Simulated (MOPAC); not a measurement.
# PM6-D3H4 run of C3H6 (cyclopropane)

Aim: a geometry optimisation of C3H6 (cyclopropane). 

Program for the calculation: MOPAC 23.2.5.

10 further runs of the same task are left out: 10 set aside as unsound or not needed.

**Measured values to compare with.**

From Active Thermochemical Tables, for the gas at 298.15 K: heat of formation 12.8 kcal/mol.

How close the calculation comes is told below.

### Step 1. Starting point

C3H6: 9 atoms, total charge 0, spin state singlet. As SMILES, `C1CC1`. All atoms were displaced at random from a relaxed shape. The run starts from this shape.

Bond lengths: C1–C2 1.552 Å, C1–C3 1.508 Å, C2–C3 1.502 Å, C1–H4 1.068 Å, C1–H5 1.087 Å, C2–H6 1.078 Å, C2–H7 1.076 Å, C3–H8 1.119 Å, C3–H9 1.066 Å. Some angles: C1–C2–C3 59.2°, C2–C1–C3 58.8°, C1–C3–C2 62.1°, C1–C2–H6 116.0°, C1–C2–H7 118.0°, C3–C2–H6 116.8°, C3–C2–H7 120.5°, C2–C1–H4 119.0°, C2–C1–H5 116.1°, C3–C1–H4 118.5°.

### Step 2. A geometry optimisation at PM6-D3H4

File input.mop:

```
PM6-D3H4 DISP GNORM=0.05 CYCLES=300 MULLIK GRADIENTS EF AUX(PRECISION=6) THREADS=1
C3H6 optimise

C     -0.542629     0.013997    -0.696558
C      0.758958     0.462965     0.019088
C     -0.194555    -0.490421     0.681475
H     -1.345844     0.710403    -0.795520
H     -0.416880    -0.658317    -1.540976
H      0.769611     1.475109     0.389293
H      1.698147     0.112577    -0.373158
H      0.135288    -1.555879     0.767286
H     -0.755884    -0.158738     1.524564
```

Command:

```sh
$ mopac input.mop
```

input.out:

```text
MOPAC v23.2.5
PM6-D3H4 CALCULATION RESULTS

 *  PM6-D3H4   - CORRECT DISPERSION AND HYDROGEN BOND TERMS USING THE D3H4 METHOD
 *  EF         - USE EF ROUTINE FOR MINIMUM SEARCH
 *  THREADS=1  - MULTI-THREADING NOT USED
 *  CYCLES=    - DO A MAXIMUM OF 300 STEPS
 *  GNORM      - EXIT WHEN GRADIENT NORM DROPS BELOW 0.050
 *  AUX        - OUTPUT AUXILIARY INFORMATION
 *  GRADIENTS  - ALL GRADIENTS TO BE PRINTED
 *  DISP       - PRINT DISPERSION AND HYDROGEN BOND ENERGIES
 *  MULLIK     - THE MULLIKEN ANALYSIS TO BE PERFORMED
PM6-D3H4 DISP GNORM=0.05 CYCLES=300 MULLIK GRADIENTS EF AUX(PRECISION=6) THREADS=1
 C3H6 optimise

   ATOM   CHEMICAL          X               Y               Z
  NUMBER   SYMBOL      (ANGSTROMS)     (ANGSTROMS)     (ANGSTROMS)

     1       C         -0.54262900  *   0.01399700  *  -0.69655800  *
     2       C          0.75895800  *   0.46296500  *   0.01908800  *
     3       C         -0.19455500  *  -0.49042100  *   0.68147500  *
     4       H         -1.34584400  *   0.71040300  *  -0.79552000  *
     5       H         -0.41688000  *  -0.65831700  *  -1.54097600  *
     6       H          0.76961100  *   1.47510900  *   0.38929300  *
     7       H          1.69814700  *   0.11257700  *  -0.37315800  *
     8       H          0.13528800  *  -1.55587900  *   0.76728600  *
     9       H         -0.75588400  *  -0.15873800  *   1.52456400  *

          CARTESIAN COORDINATES

    NO.       ATOM           X           Y           Z

     1         C         -0.5426      0.0140     -0.6966
     2         C          0.7590      0.4630      0.0191
     3         C         -0.1946     -0.4904      0.6815
     4         H         -1.3458      0.7104     -0.7955
     5         H         -0.4169     -0.6583     -1.5410
     6         H          0.7696      1.4751      0.3893
     7         H          1.6981      0.1126     -0.3732
     8         H          0.1353     -1.5559      0.7673
     9         H         -0.7559     -0.1587      1.5246

           Empirical Formula: C3 H6  =     9 atoms

      MOLECULAR POINT GROUP   :   Cs

      RHF CALCULATION, NO. OF DOUBLY OCCUPIED LEVELS = 9

          Geometry optimization using EF

          DIAGONAL MATRIX USED AS START HESSIAN

 CYCLE:     1 TIME:   0.008 TIME LEFT:  2.00D  GRAD.:    56.111 HEAT:  17.59367
 CYCLE:     2 TIME:   0.000 TIME LEFT:  2.00D  GRAD.:    22.044 HEAT:  16.35321
 CYCLE:     3 TIME:   0.000 TIME LEFT:  2.00D  GRAD.:    13.381 HEAT:  16.22883
 CYCLE:     4 TIME:   0.008 TIME LEFT:  2.00D  GRAD.:    14.818 HEAT:  16.21424
 CYCLE:     5 TIME:   0.000 TIME LEFT:  2.00D  GRAD.:     8.775 HEAT:  16.15118
 CYCLE:     6 TIME:   0.000 TIME LEFT:  2.00D  GRAD.:     4.415 HEAT:  16.12306
 CYCLE:     7 TIME:   0.000 TIME LEFT:  2.00D  GRAD.:     2.327 HEAT:  16.10888
 CYCLE:     8 TIME:   0.000 TIME LEFT:  2.00D  GRAD.:     2.710 HEAT:  16.10140
 CYCLE:     9 TIME:   0.008 TIME LEFT:  2.00D  GRAD.:     1.919 HEAT:  16.09708
 CYCLE:    10 TIME:   0.000 TIME LEFT:  2.00D  GRAD.:     1.523 HEAT:  16.09527
 CYCLE:    11 TIME:   0.000 TIME LEFT:  2.00D  GRAD.:     0.902 HEAT:  16.09355
 CYCLE:    12 TIME:   0.000 TIME LEFT:  2.00D  GRAD.:     0.622 HEAT:  16.09261
 CYCLE:    13 TIME:   0.000 TIME LEFT:  2.00D  GRAD.:     0.422 HEAT:  16.09206
 CYCLE:    14 TIME:   0.000 TIME LEFT:  2.00D  GRAD.:     0.384 HEAT:  16.09175
 CYCLE:    15 TIME:   0.008 TIME LEFT:  2.00D  GRAD.:     0.304 HEAT:  16.09142
 CYCLE:    16 TIME:   0.000 TIME LEFT:  2.00D  GRAD.:     0.198 HEAT:  16.09133
 CYCLE:    17 TIME:   0.000 TIME LEFT:  2.00D  GRAD.:     0.054 HEAT:  16.09129
 CYCLE:    18 TIME:   0.000 TIME LEFT:  2.00D  GRAD.:     0.045 HEAT:  16.09129

     GRADIENT =  0.04482 IS LESS THAN CUTOFF =  0.05000

 -------------------------------------------------------------------------------
 PM6-D3H4 DISP GNORM=0.05 CYCLES=300 MULLIK GRADIENTS EF AUX(PRECISION=6) THREADS=1
 C3H6 optimise

     GEOMETRY OPTIMISED USING EIGENVECTOR FOLLOWING (EF).
     SCF FIELD WAS ACHIEVED

                              PM6-D3H4 CALCULATION

          FINAL HEAT OF FORMATION =         16.09129 KCAL/MOL =      67.32594 KJ/MOL

          TOTAL ENERGY            =     -10339.70594 KCAL/MOL = ELECTRONIC ENERGY + CORE-CORE REPULSION
          ENERGY OF ATOMS         =      10351.28271 KCAL/MOL
                              SUM =         11.57677 KCAL/MOL
          DISPERSION ENERGY       =         -0.32730 KCAL/MOL
          H - H CORRECTION ENERGY =          4.84182 KCAL/MOL
                              SUM =         16.09129 KCAL/MOL = FINAL HEAT OF FORMATION

          TOTAL ENERGY            =       -448.37209 EV
          ELECTRONIC ENERGY       =      -1450.29774 EV
          CORE-CORE REPULSION     =       1001.92565 EV
          COSMO AREA              =         88.21 SQUARE ANGSTROMS
          COSMO VOLUME            =         70.64 CUBIC ANGSTROMS

          GRADIENT NORM           =          0.04482          =       0.01494 PER ATOM
          IONIZATION POTENTIAL    =         11.361333 EV
          HOMO LUMO ENERGIES (EV) =        -11.361  2.661
          NO. OF FILLED LEVELS    =          9
          MOLECULAR WEIGHT        =         42.0804         POINT GROUP:  D3h

          MOLECULAR DIMENSIONS (Angstroms)

            Atom       Atom       Distance
            H     9    H     7     3.15081
            H     5    H     6     3.15079
            H     4    H     8     3.15061

          SCF CALCULATIONS        =         23

          WALL-CLOCK TIME         =      0.047 SECONDS
          COMPUTATION TIME        =      0.044 SECONDS

       FINAL  POINT  AND  DERIVATIVES

   PARAMETER     ATOM    TYPE            VALUE        GRADIENT
      1          1  C    CARTESIAN X    -0.524674      0.004939  KCAL/ANGSTROM
      2          1  C    CARTESIAN Y     0.017196     -0.014318  KCAL/ANGSTROM
      3          1  C    CARTESIAN Z    -0.695360      0.001439  KCAL/ANGSTROM
      4          2  C    CARTESIAN X     0.743526      0.016034  KCAL/ANGSTROM
      5          2  C    CARTESIAN Y     0.472300      0.001541  KCAL/ANGSTROM
      6          2  C    CARTESIAN Z     0.004795     -0.011960  KCAL/ANGSTROM
      7          3  C    CARTESIAN X    -0.189465     -0.001944  KCAL/ANGSTROM
      8          3  C    CARTESIAN Y    -0.511788     -0.008861  KCAL/ANGSTROM
      9          3  C    CARTESIAN Z     0.687866      0.004328  KCAL/ANGSTROM
     10          4  H    CARTESIAN X    -1.351371      0.002698  KCAL/ANGSTROM
     11          4  H    CARTESIAN Y     0.728641     -0.008464  KCAL/ANGSTROM
     12          4  H    CARTESIAN Z    -0.798917      0.000219  KCAL/ANGSTROM
     13          5  H    CARTESIAN X    -0.437101     -0.012535  KCAL/ANGSTROM
     14          5  H    CARTESIAN Y    -0.660245      0.006858  KCAL/ANGSTROM
     15          5  H    CARTESIAN Z    -1.551899     -0.003274  KCAL/ANGSTROM
     16          6  H    CARTESIAN X     0.793668     -0.002921  KCAL/ANGSTROM
     17          6  H    CARTESIAN Y     1.498473     -0.014280  KCAL/ANGSTROM
     18          6  H    CARTESIAN Z     0.385296      0.000562  KCAL/ANGSTROM
     19          7  H    CARTESIAN X     1.707732      0.001617  KCAL/ANGSTROM
     20          7  H    CARTESIAN Y     0.109420      0.013249  KCAL/ANGSTROM
     21          7  H    CARTESIAN Z    -0.367901     -0.002173  KCAL/ANGSTROM
     22          8  H    CARTESIAN X     0.129670     -0.004083  KCAL/ANGSTROM
     23          8  H    CARTESIAN Y    -1.555082      0.002338  KCAL/ANGSTROM
     24          8  H    CARTESIAN Z     0.787802      0.007331  KCAL/ANGSTROM
     25          9  H    CARTESIAN X    -0.784441     -0.003804  KCAL/ANGSTROM
     26          9  H    CARTESIAN Y    -0.165558      0.021938  KCAL/ANGSTROM
     27          9  H    CARTESIAN Z     1.540253      0.003526  KCAL/ANGSTROM

   ATOM   CHEMICAL          X               Y               Z
  NUMBER   SYMBOL      (ANGSTROMS)     (ANGSTROMS)     (ANGSTROMS)

     1       C         -0.52467431  *   0.01719627  *  -0.69536037  *
     2       C          0.74352619  *   0.47229964  *   0.00479477  *
     3       C         -0.18946466  *  -0.51178828  *   0.68786587  *
     4       H         -1.35137133  *   0.72864099  *  -0.79891678  *
     5       H         -0.43710055  *  -0.66024499  *  -1.55189914  *
     6       H          0.79366772  *   1.49847284  *   0.38529642  *
     7       H          1.70773190  *   0.10942036  *  -0.36790056  *
     8       H          0.12967001  *  -1.55508225  *   0.78780177  *
     9       H         -0.78444119  *  -0.16555844  *   1.54025258  *

                             CARTESIAN COORDINATES

   1    C       -0.524674308     0.017196267    -0.695360374
   2    C        0.743526190     0.472299636     0.004794771
   3    C       -0.189464661    -0.511788278     0.687865866
   4    H       -1.351371328     0.728640989    -0.798916780
   5    H       -0.437100554    -0.660244986    -1.551899139
   6    H        0.793667716     1.498472840     0.385296417
   7    H        1.707731898     0.109420364    -0.367900555
   8    H        0.129670006    -1.555082250     0.787801769
   9    H       -0.784441186    -0.165558437     1.540252577

           Empirical Formula: C3 H6  =     9 atoms

      MOLECULAR POINT GROUP   :   D3h

                  EIGENVALUES
 -29.62929 -20.91658 -20.91582 -16.83551 -15.32364 -12.47561 -12.47534 -11.36191
 -11.36133   2.66142   4.47828   4.47855   5.31039   6.21007   6.21037   6.21643
   6.21653   6.43307

              NET ATOMIC CHARGES AND DIPOLE CONTRIBUTIONS

  ATOM NO.   TYPE          CHARGE      No. of ELECS.   s-Pop       p-Pop
    1          C          -0.303648        4.3036     1.08362     3.22003
    2          C          -0.303573        4.3036     1.08363     3.21994
    3          C          -0.303596        4.3036     1.08363     3.21996
    4          H           0.151799        0.8482     0.84820
    5          H           0.151803        0.8482     0.84820
    6          H           0.151801        0.8482     0.84820
    7          H           0.151803        0.8482     0.84820
    8          H           0.151812        0.8482     0.84819
    9          H           0.151800        0.8482     0.84820
 DIPOLE           X         Y         Z       TOTAL
 POINT-CHG.    -0.000     0.000     0.000     0.000
 HYBRID        -0.000    -0.000    -0.000     0.000
 SUM           -0.000     0.000     0.000     0.000

          ATOMIC ORBITAL ELECTRON POPULATIONS

     Atom    s        px        py        pz
    1  C   1.08362   1.06399   1.13035   1.02569
    2  C   1.08363   1.02002   1.09039   1.10953
    3  C   1.08363   1.10675   1.08618   1.02703
    4  H   0.84820
    5  H   0.84820
    6  H   0.84820
    7  H   0.84820
    8  H   0.84819
    9  H   0.84820

           MULLIKEN POPULATION ANALYSIS

        MULLIKEN POPULATIONS AND CHARGES

      NO.  ATOM   POPULATION      CHARGE
        1    C     4.397478     -0.397478
        2    C     4.397394     -0.397394
        3    C     4.397416     -0.397416
        4    H     0.801290      0.198710
        5    H     0.801282      0.198718
        6    H     0.801289      0.198711
        7    H     0.801284      0.198716
        8    H     0.801272      0.198728
        9    H     0.801297      0.198703

          Chemical-Potential Equalization

          Energy                    =  -1.1184571749936612   kcal/mol
          Pot(1)                    =   0.0261360697236002   eV
          Dipole correction(1)      =  -0.0360329029336794   au

 *                    *
 * JOB ENDED NORMALLY *
 *                    *

 TOTAL JOB TIME:             0.05 SECONDS

 == MOPAC DONE ==
```

Run time: 0.06 s. Hardware: 1 thread of Arm Neoverse N1, shared host.

Step by step:

```csv
step,energy from the first frame kept (eV),largest force (eV/Å)
0,0.0000,1.3619
1,-0.0538,0.6381
2,-0.0592,0.4046
3,-0.0598,0.4998
4,-0.0626,0.2031
5,-0.0638,0.1265
6,-0.0644,0.0544
7,-0.0647,0.0559
8,-0.0649,0.0429
9,-0.0650,0.0336
10,-0.0651,0.0224
11,-0.0651,0.0157
12,-0.0651,0.0105
13,-0.0651,0.0086
14,-0.0651,0.0067
15,-0.0651,0.0062
16,-0.0651,0.0010
17,-0.0652,0.0010
```

After the run. Bond lengths: C1–C2 1.518 Å, C1–C3 1.518 Å, C2–C3 1.518 Å, C1–H4 1.096 Å, C1–H5 1.096 Å, C2–H6 1.096 Å, C2–H7 1.096 Å, C3–H8 1.096 Å, C3–H9 1.096 Å. Some angles: C1–C2–C3 60.0°, C2–C1–C3 60.0°, C1–C3–C2 60.0°, C1–C2–H6 118.6°, C1–C2–H7 118.6°, C3–C2–H6 118.6°, C3–C2–H7 118.6°, C2–C1–H4 118.6°, C2–C1–H5 118.6°, C3–C1–H4 118.6°.

### Step 3. What came out

Level: PM6-D3H4.

```
               quantity          value
total energy at the end   -16.47737 Eh
          dipole moment         0.00 D
            HOMO energy      -11.36 eV
            LUMO energy        2.66 eV
          HOMO–LUMO gap       14.02 eV
      dispersion energy   -1.37 kJ/mol
      heat of formation  16.1 kcal/mol
```

What this shows: At the final geometry: Bond lengths: C1–C2 1.518 Å, C1–C3 1.518 Å, C2–C3 1.518 Å, C1–H4 1.096 Å, C1–H5 1.096 Å, C2–H6 1.096 Å, C2–H7 1.096 Å, C3–H8 1.096 Å, C3–H9 1.096 Å. Some angles: C1–C2–C3 60.0°, C2–C1–C3 60.0°, C1–C3–C2 60.0°, C1–C2–H6 118.6°, C1–C2–H7 118.6°, C3–C2–H6 118.6°, C3–C2–H7 118.6°, C2–C1–H4 118.6°, C2–C1–H5 118.6°, C3–C1–H4 118.6°. The optimisation took 17 steps and changed the energy by -0.065 eV. Mulliken charges run from -0.40 on C1 to +0.20 on H8. The measured heat of formation at 298 K is 12.8 kcal/mol (Active Thermochemical Tables); the method is off by +3.3 kcal/mol.
